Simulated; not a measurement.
# SiH₅ (doublet): correlated methods under varied settings at distance Si1–H5 along a hydrogen transfer = 1.652 Å

Aim: run SiH₅ (doublet) at one geometry under a spread of methods and options, and see what each costs and gives.

Method: the settings change from run to run; program: unnamed code, Gaussian basis.

10 further runs of the same task are left out: 9 that didn't finish, 1 set aside as unsound or not needed.

### Step 1. What is computed

The geometry derives from fragments relaxed apart (PBE0/def2-TZVP) and kept rigid, so it is no stationary point. A hydrogen atom is moved between rigid fragments.

6 atoms, charge 0, spin multiplicity 2.

Atoms are counted from 1 here; the program's logs count them from 0.

Bond lengths: Si1–H2 1.485 Å, Si1–H3 1.485 Å, Si1–H4 1.485 Å, Si1–H5 1.652 Å. Angles: H2–Si1–H3 109.5°, H2–Si1–H4 109.5°, H2–Si1–H5 109.5°, H3–Si1–H4 109.5°, H3–Si1–H5 109.5°, H4–Si1–H5 109.5°.

### Step 2. CCSD(T) on UHF/6-31G*

Input file in.yaml:

```yaml
crystal:
  periodic: [false, false, false]
  atoms:
    - {symbol: Si, position_ang: [-0.090809, 0.000000, 0.000000]}
    - {symbol: H, position_ang: [-0.585681, 1.399708, 0.000000]}
    - {symbol: H, position_ang: [-0.585681, -0.699854, 1.212183]}
    - {symbol: H, position_ang: [-0.585681, -0.699854, -1.212183]}
    - {symbol: H, position_ang: [1.561191, 0.000000, 0.000000]}
    - {symbol: H, position_ang: [2.726191, 0.000000, 0.000000]}
basis:
  gaussian: {orbitals: "6-31G*"}
magnetization: {spin_polarized: true, initial_magnetization: 1}
correlation: {method: ccsd_t, electrons: outside_noble_gas, diis_vectors: 12}
scf: {omitted_lower_state_checks: [cluster_reference]}
output: {forces: true}
```

Launch:

```bash
$ dft run in.yaml --threads 1 --pin off --events-out ev --progress --plain --max-ram 2393MiB
```

The program printed, cut to the lines that bear on the results:

```text
Functional definition: HF
  name "HF"
  cite "Fock, Z. Phys. 61, 126 (1930) doi:10.1007/BF01340294"
  parent pbe
[...]
325 factors; integrals over basis functions are off by at most 8.2e-4 eV
[...]
mean field -7937.53525895 eV, -291.6990405119 hartree, gradient 4.9e-6 eV, S^2 0.775193; 0 other end points of the search recorded, 0 dependent functions left out
5 core orbitals not correlated: weight in the atoms' cores, before any rotation towards them, 1.000 or more for the frozen orbitals, at most 0.000 for the correlated occupied ones
reference -7937.53525895 eV, -291.6990405119 hartree; 5, 4 occupied and 19, 20 virtual orbitals, 325 factors
second order -2.32054029 eV of doubles, -0.00000000 eV of singles
cycle   1  -2.82721370 eV  change   -5.1e-1 eV  update   6.0e-2
[...]
cycle  11  -3.09790373 eV  change   -6.0e-7 eV  update   1.0e-6
perturbative correction -0.06085996 eV, -0.0022365621 hartree
[...]
Total energy: -7940.69402264 eV, -291.8151229364 hartree
Atom 0 at    -0.090809     0.000000     0.000000 Å, force     0.450749    -0.000004     0.000000 eV/Å
Atom 1 at    -0.585681     1.399708     0.000000 Å, force    -0.000918     0.144149    -0.000000 eV/Å
Atom 2 at    -0.585681    -0.699854     1.212183 Å, force    -0.000917    -0.072073     0.124833 eV/Å
Atom 3 at    -0.585681    -0.699854    -1.212183 Å, force    -0.000917    -0.072073    -0.124833 eV/Å
Atom 4 at     1.561191     0.000000     0.000000 Å, force    -0.526769    -0.000000     0.000000 eV/Å
Atom 5 at     2.726191     0.000000     0.000000 Å, force     0.078772     0.000000    -0.000000 eV/Å
Dipole moment:    -0.101680     0.000000     0.000000 e Å
Checks for a lower state left out: cluster_reference
```

Run time: 0.81 s. Hardware: 1 thread of Arm Neoverse V1, shared host.

From the report: ⟨S²⟩ of the determinant 0.775 (pure doublet: 0.75); correlation -3.1588 eV; T1 0.017; largest double amplitude 0.06.

### Step 3. CASSCF(7,4)/6-31G

in.yaml: that of step 2 with these lines changed.

```diff
@@ -10,6 +10,5 @@
 basis:
-  gaussian: {orbitals: "6-31G*"}
-magnetization: {spin_polarized: true, initial_magnetization: 1}
-correlation: {method: ccsd_t, electrons: outside_noble_gas, diis_vectors: 12}
-scf: {omitted_lower_state_checks: [cluster_reference]}
+  gaussian: {orbitals: 6-31G, point_charges: [{charge: -0.50, position_ang: [5.542, -0.515, -0.634]}]}
+magnetization: {spin_polarized: false, initial_magnetization: 1}
+correlation: {active_space: {window: {electrons: 7, orbitals: 4}}}
 output: {forces: true}
```

Launched as before.

The program printed, cut to the lines that bear on the results:

```text
Functional definition: HF
  name "HF"
  cite "Fock, Z. Phys. 61, 126 (1930) doi:10.1007/BF01340294"
  parent pbe
[...]
300 factors; integrals over basis functions are off by at most 6.2e-4 eV
[...]
mean field -7936.09870341 eV, -291.6462480692 hartree, gradient 1.2e-6 eV, S^2 0.750000; 0 other end points of the search recorded, 0 dependent functions left out
reference -7936.09870341 eV, -291.6462480692 hartree; 10, 9 occupied and 13, 14 virtual orbitals, 300 factors
state -7936.09870341 eV, -291.6462480692 hartree
[...]
Total energy: -7936.09870341 eV, -291.6462480692 hartree
Atom 0 at    -0.090809     0.000000     0.000000 Å, force     1.219092    -0.021698    -0.026977 eV/Å
Atom 1 at    -0.585681     1.399708     0.000000 Å, force    -0.095131     0.182988     0.004918 eV/Å
Atom 2 at    -0.585681    -0.699854     1.212183 Å, force    -0.094646    -0.085140     0.159273 eV/Å
Atom 3 at    -0.585681    -0.699854    -1.212183 Å, force    -0.092415    -0.082858    -0.145505 eV/Å
Atom 4 at     1.561191     0.000000     0.000000 Å, force    -1.565641     0.007230     0.008904 eV/Å
Atom 5 at     2.726191     0.000000     0.000000 Å, force     0.621803     0.002628     0.003236 eV/Å
Dipole moment:     0.058524    -0.003843    -0.004756 e Å
```

It took 0.21 s on 1 thread of Arm Neoverse V1, shared host.

From the report: 4 determinants; active occupations 2.00, 2.00, 2.00, 1.00. With so small a space the active step adds no correlation: the energy is the mean field's.

### Step 4. CASSCF(9,6)/STO-3G

in.yaml: that of step 3 with these lines changed.

```diff
@@ -10,5 +10,6 @@
 basis:
-  gaussian: {orbitals: 6-31G, point_charges: [{charge: -0.50, position_ang: [5.542, -0.515, -0.634]}]}
+  gaussian: {orbitals: STO-3G}
 magnetization: {spin_polarized: false, initial_magnetization: 1}
-correlation: {active_space: {window: {electrons: 7, orbitals: 4}}}
+correlation: {active_space: {window: {electrons: 9, orbitals: 6}}}
+scf: {lower_state_search: off}
 output: {forces: true}
```

Same command.

The program printed, cut to the lines that bear on the results:

```text
Functional definition: HF
  name "HF"
  cite "Fock, Z. Phys. 61, 126 (1930) doi:10.1007/BF01340294"
  parent pbe
[...]
154 factors; integrals over basis functions are off by at most 3.2e-5 eV
[...]
mean field -7846.09654399 eV, -288.3387297164 hartree, gradient 2.7e-6 eV, S^2 0.750000; 0 other end points of the search recorded, 0 dependent functions left out
reference -7846.09654399 eV, -288.3387297164 hartree; 10, 9 occupied and 4, 5 virtual orbitals, 154 factors
state -7846.92087734 eV, -288.3690234082 hartree
[...]
Total energy: -7846.92087734 eV, -288.3690234082 hartree
Atom 0 at    -0.090809     0.000000     0.000000 Å, force    -0.199452    -0.001008    -0.000000 eV/Å
Atom 1 at    -0.585681     1.399708     0.000000 Å, force     0.511539    -1.563985     0.000000 eV/Å
Atom 2 at    -0.585681    -0.699854     1.212183 Å, force     0.510532     0.782043    -1.354483 eV/Å
Atom 3 at    -0.585681    -0.699854    -1.212183 Å, force     0.510532     0.782043     1.354483 eV/Å
Atom 4 at     1.561191     0.000000     0.000000 Å, force    -0.870670     0.000939     0.000000 eV/Å
Atom 5 at     2.726191     0.000000     0.000000 Å, force    -0.462481    -0.000033     0.000000 eV/Å
Dipole moment:     0.006284    -0.000029    -0.000000 e Å
Checks for a lower state left out: stability, starts, cluster_reference, orbital_swaps, neighbouring_geometries, increment
```

Wall time 0.15 s (1 thread of Arm Neoverse V1, shared host).

From the report: 90 determinants; active occupations 2.00, 2.00, 2.00, 1.96, 1.00, 0.04.

### Step 5. CCSDT on UHF/6-31G

in.yaml: that of step 4 with these lines changed.

```diff
@@ -10,6 +10,5 @@
 basis:
-  gaussian: {orbitals: STO-3G}
-magnetization: {spin_polarized: false, initial_magnetization: 1}
-correlation: {active_space: {window: {electrons: 9, orbitals: 6}}}
-scf: {lower_state_search: off}
+  gaussian: {orbitals: 6-31G}
+magnetization: {spin_polarized: true, initial_magnetization: 1}
+correlation: {method: ccsdt, electrons: outside_noble_gas}
 output: {forces: true}
```

Same command.

The program printed, cut to the lines that bear on the results:

```text
Functional definition: HF
  name "HF"
  cite "Fock, Z. Phys. 61, 126 (1930) doi:10.1007/BF01340294"
  parent pbe
[...]
507 factors; integrals over basis functions are off by at most 5.4e-8 eV
[...]
mean field -7936.29086509 eV, -291.6533098811 hartree, gradient 7.3e-6 eV, S^2 0.779290; 0 other end points of the search recorded, 0 dependent functions left out
5 core orbitals not correlated: weight in the atoms' cores, before any rotation towards them, 1.000 or more for the frozen orbitals, at most 0.000 for the correlated occupied ones
reference -7936.29086509 eV, -291.6533098811 hartree; 5, 4 occupied and 13, 14 virtual orbitals, 507 factors
second order -1.74684959 eV of doubles, -0.00000000 eV of singles
cycle   1  -2.20508471 eV  change   -4.6e-1 eV  update   5.9e-2
[...]
cycle  14  -2.51634886 eV  change    2.8e-7 eV  update   3.0e-7
[...]
Total energy: -7938.80721396 eV, -291.7457839961 hartree
Atom 0 at    -0.090809     0.000000     0.000000 Å, force     0.436590    -0.000004     0.000000 eV/Å
Atom 1 at    -0.585681     1.399708     0.000000 Å, force    -0.139900     0.558230     0.000000 eV/Å
Atom 2 at    -0.585681    -0.699854     1.212183 Å, force    -0.139899    -0.279113     0.483437 eV/Å
Atom 3 at    -0.585681    -0.699854    -1.212183 Å, force    -0.139899    -0.279113    -0.483437 eV/Å
Atom 4 at     1.561191     0.000000     0.000000 Å, force     0.075581    -0.000000     0.000000 eV/Å
Atom 5 at     2.726191     0.000000     0.000000 Å, force    -0.092473     0.000000     0.000000 eV/Å
Dipole moment:    -0.085475     0.000000    -0.000000 e Å
```

It took 3.5 s on 1 thread of Arm Neoverse V1, shared host.

From the report: ⟨S²⟩ of the determinant 0.779 (pure doublet: 0.75); correlation -2.5163 eV; T1 0.014; largest double amplitude 0.06.

### Step 6. The runs in one table

Where basis and cores are those of an earlier FCI/6-31G run (-7938.8085 eV), and the state is the same kind, the miss against it is given.

```tsv
level	correlated	functions	energy (eV)	from FCI (meV)	time
CCSD(T) on UHF/6-31G*	outside noble gas	29	-7940.6940		0.81 s
CASSCF(7,4)/6-31G (beside a point charge)		23	-7936.0987		0.21 s
CASSCF(9,6)/STO-3G		14	-7846.9209		0.15 s
CCSDT on UHF/6-31G	outside noble gas	23	-7938.8072	1.3	3.5 s
```

### Step 7. Outcome

| quantity | value |
| --- | --- |
| runs | 4 |
| quickest | CASSCF(9,6)/STO-3G, 0.15 s |
| slowest | CCSDT on UHF/6-31G, 3.5 s |

Total energies in different bases, with other cores or another treatment of relativity can't be set against each other. CCSDT on UHF/6-31G took 23 times as long as CASSCF(9,6)/STO-3G; the jobs differ in more than the method.
